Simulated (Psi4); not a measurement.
**C4H4 (1-buten-3-yne) at HF/cc-pVDZ**

What is the energy change on altering one bond length of C4H4 (1-buten-3-yne) at HF/cc-pVDZ? 

The calculation is run with Psi4 1.11.

3 further runs of the same task are left out: 3 set aside as unsound or not needed.

**The experiment to reproduce.**

From NIST CCCBDB, for the gas: dipole moment 0.22 D.

The results are compared with them further down.

**1. The molecule**

C4H4: 8 atoms, total charge 0, spin state singlet. SMILES: `C#CC=C`. Geometry: relaxed at PBE0-D4/def2-TZVP.

Bond lengths: C1–C2 1.203 Å, C2–C3 1.418 Å, C3–C4 1.332 Å, C1–H5 1.064 Å, C3–H6 1.087 Å, C4–H7 1.083 Å, C4–H8 1.083 Å. Angles: C1–C2–C3 178.4°, C2–C3–C4 124.2°, C2–C1–H5 179.5°, C2–C3–H6 116.0°, C4–C3–H6 119.8°, C3–C4–H7 120.7°, C3–C4–H8 121.4°, H7–C4–H8 117.8°.

**2. Energy and gradient at HF/cc-pVDZ**

Contents of c4h4.inp:

```
memory 1600 mb

molecule {
  0 1
  C     -1.091410     1.580200    -0.894340
  C     -0.344360     0.836000    -0.315100
  C      0.557310    -0.009980     0.378930
  C      0.447630    -1.336260     0.433930
  H     -1.757270     2.231190    -1.409380
  H      1.379720     0.485740     0.888310
  H      1.169620    -1.929270     0.981270
  H     -0.361240    -1.857610    -0.063610
  symmetry c1
}

set {
  basis cc-pVDZ
  puream true
  e_convergence 1e-09
  d_convergence 1e-08
  scf_type pk
}

e, wfn = gradient("hf", return_wfn=True)
oeprop(wfn, "MAYER_INDICES", "MULLIKEN_CHARGES", "DIPOLE")
```

On the command line:

```sh
$ psi4 c4h4.inp c4h4.out -n 1
```

c4h4.out:

```text
[...]
  Running in c1 symmetry.
[...]
  Nuclear repulsion =   90.450175795155275
[...]
  Multiplicity = 1
[...]
  Nalpha       = 14
  Nbeta        = 14
[...]
    Number of basis functions: 76
[...]
   @RHF iter   1:  -153.65462459907764   -9.79892e-01   3.98547e-03 DIIS/ADIIS
[...]
   @RHF iter  13:  -153.72119409225002   -2.47269e-12   5.34615e-09 DIIS
[...]
    Orbital Energies [Eh]
    ---------------------
    Doubly Occupied:
       1A    -11.264271     2A    -11.252614     3A    -11.242862
       4A    -11.235936     5A     -1.093140     6A     -1.004799
       7A     -0.841685     8A     -0.719032     9A     -0.671341
      10A     -0.621197    11A     -0.538430    12A     -0.464054
      13A     -0.393604    14A     -0.342365
[...]
  @RHF Final Energy:  -153.72119409225002
   => Energetics <=
    Nuclear Repulsion Energy =             90.4501757951552747
    One-Electron Energy =                -384.9720785129838418
    Two-Electron Energy =                 140.8007086255785225
    Total Energy =                       -153.7211940922500162
[...]
  -Total Gradient:
     Atom            X                  Y                   Z
    ------   -----------------  -----------------  -----------------
       1       -0.011718402077     0.011741231706    -0.009094732913
       2        0.023867163360    -0.022600359650     0.018384249460
       3       -0.013333360886     0.016901247991    -0.010689341510
       4        0.000080058293    -0.006958109018     0.000731136977
       5       -0.000345995969     0.000310958837    -0.000263113505
       6        0.001671756967     0.001141927351     0.001028763716
       7        0.000503207331    -0.000404496979     0.000373962548
       8       -0.000724427018    -0.000132400237    -0.000470924774
[...]
 Multipole Moments:
 ------------------------------------------------------------------------------------
     Multipole            Electronic (a.u.)      Nuclear  (a.u.)        Total (a.u.)
 ------------------------------------------------------------------------------------
 L = 1.  Multiply by 2.5417464519 to convert [e a0] to [Debye]
 Dipole X            :         -0.6638018            0.7451945            0.0813926
 Dipole Y            :          1.6898262           -1.8506709           -0.1608448
 Dipole Z            :         -0.6150481            0.6859619            0.0709138
 Magnitude           :                                                    0.1937126
[...]
  Mulliken Charges: (a.u.)
   Center  Symbol    Alpha    Beta     Spin     Total
       1     C     3.16463  3.16463  0.00000 -0.32927
       2     C     2.86279  2.86279  0.00000  0.27442
       3     C     3.08904  3.08904  0.00000 -0.17809
       4     C     2.99251  2.99251  0.00000  0.01498
       5     H     0.47659  0.47659  0.00000  0.04682
       6     H     0.47053  0.47053  0.00000  0.05895
       7     H     0.47126  0.47126  0.00000  0.05749
       8     H     0.47265  0.47265  0.00000  0.05471
   Total alpha = 14.00000, Total beta = 14.00000, Total charge = -0.00000
[...]
```

It took 4.2 s on 1 thread of Intel Xeon 6975P-C (Granite Rapids), shared host; peak memory 0.27 GiB.

**3. The distorted shape: the energy at HF/cc-pVDZ**

Contents of c4h4.json:

```json
{
 "schema_name": "qcschema_input",
 "schema_version": 1,
 "molecule": {
  "schema_name": "qcschema_molecule",
  "schema_version": 2,
  "symbols": ["C", "C", "C", "C", "H", "H", "H", "H"],
  "geometry": [-1.87369558, 2.8015889, -1.54404419, -0.46197568, 1.39525472, -0.44943923, 1.24193368, -0.20341579, 0.86208739, 1.03466852, -2.70972175, 0.96602233, -3.32075903, 4.21633803, -2.66334221, 2.79606334, 0.73335925, 1.82467608, 2.39903188, -3.83034824, 2.00034502, -0.49387425, -3.69493047, 0.02580799],
  "molecular_charge": 0,
  "molecular_multiplicity": 1,
  "fix_symmetry": "c1"
 },
 "driver": "energy",
 "model": {
  "method": "scf",
  "basis": "cc-pVDZ"
 },
 "keywords": {
  "puream": true,
  "e_convergence": 1e-09,
  "d_convergence": 1e-08,
  "scf_type": "pk",
  "scf_properties": ["LOWDIN_CHARGES", "MAYER_INDICES", "DIPOLE"]
 }
}
```

On the command line:

```sh
$ psi4 --qcschema c4h4.json -n 1 --memory 1600MB
```

stdout:

```text
[...]
  Running in c1 symmetry.
[...]
  Nuclear repulsion =   89.899817026839273
[...]
  Multiplicity = 1
[...]
  Nalpha       = 14
  Nbeta        = 14
[...]
    Number of basis functions: 76
[...]
   @RHF iter   1:  -153.63610064194540   -1.02530e+00   4.07476e-03 DIIS/ADIIS
[...]
   @RHF iter  13:  -153.70556092604517   -6.79279e-12   6.62882e-09 DIIS
[...]
    Orbital Energies [Eh]
    ---------------------
    Doubly Occupied:
       1A    -11.263622     2A    -11.251600     3A    -11.249400
       4A    -11.240910     5A     -1.092035     6A     -1.001693
       7A     -0.837675     8A     -0.694928     9A     -0.646725
      10A     -0.617446    11A     -0.537194    12A     -0.463280
      13A     -0.392806    14A     -0.341477
[...]
  @RHF Final Energy:  -153.70556092604517
   => Energetics <=
    Nuclear Repulsion Energy =             89.8998170268392727
    One-Electron Energy =                -383.9491725196884886
    Two-Electron Energy =                 140.3437945668040356
    Total Energy =                       -153.7055609260451661
[...]
 Multipole Moments:
 ------------------------------------------------------------------------------------
     Multipole            Electronic (a.u.)      Nuclear  (a.u.)        Total (a.u.)
 ------------------------------------------------------------------------------------
 L = 1.  Multiply by 2.5417464519 to convert [e a0] to [Debye]
 Dipole X            :         -0.6223357            0.6588034            0.0364678
 Dipole Y            :          1.6526450           -1.7662085           -0.1135635
 Dipole Z            :         -0.5833010            0.6191386            0.0358376
 Magnitude           :                                                    0.1245428
[...]
```

The result, in JSON:

```text
{
 "driver": "energy",
 "model": {
  "method": "scf",
  "basis": "cc-pVDZ"
 },
 "success": true,
 "return_result": -153.70556092604517,
 "properties": {
  "calcinfo_nbasis": 76,
  "calcinfo_nmo": 76,
  "calcinfo_nalpha": 14,
  "calcinfo_nbeta": 14,
  "calcinfo_natom": 8,
  "nuclear_repulsion_energy": 89.89981702683927,
  "return_energy": -153.70556092604517,
  "scf_one_electron_energy": -383.9491725196885,
  "scf_two_electron_energy": 140.34379456680404,
  "scf_dipole_moment": [0.0364677587150295, -0.11356350722649955, 0.03583758532693904],
  "scf_total_energy": -153.70556092604517,
  "scf_iterations": 13
 }
}
```

Wall time 2.2 s (1 thread of Intel Xeon 6975P-C (Granite Rapids), shared host); peak memory 0.27 GiB.

**4. Summary of results**

Level: HF/cc-pVDZ.

| quantity | value |
| --- | --- |
| first shape: total energy | -153.72119 Eh |
| first shape: dipole moment | 0.49 D |
| first shape: HOMO energy | -9.32 eV |
| first shape: LUMO energy | 3.16 eV |
| first shape: HOMO–LUMO gap | 12.48 eV |
| first shape: largest force on an atom | 1.937 eV/Å |
| distorted shape: total energy | -153.70556 Eh |
| distorted shape: dipole moment | 0.32 D |
| distorted shape: HOMO energy | -9.29 eV |
| distorted shape: LUMO energy | 3.20 eV |
| distorted shape: HOMO–LUMO gap | 12.49 eV |
| energy change with the C1–H5 bond stretched from 1.064 to 1.224 Å | 0.425 eV |

**Reading.** With the C1–H5 bond stretched from 1.064 to 1.224 Å the energy rises by 0.43 eV (41.0 kJ/mol). The first shape isn't relaxed at this level, so the change isn't measured from a minimum. The largest force (first shape) is 1.94 eV/Å: the shape isn't a stationary point for this species at this level. Mulliken charges (first shape) run from -0.33 on C1 to +0.27 on C2. Experiment gives 0.22 D for the dipole moment (NIST CCCBDB), so the computed value is 0.27 D (124 %) too high.
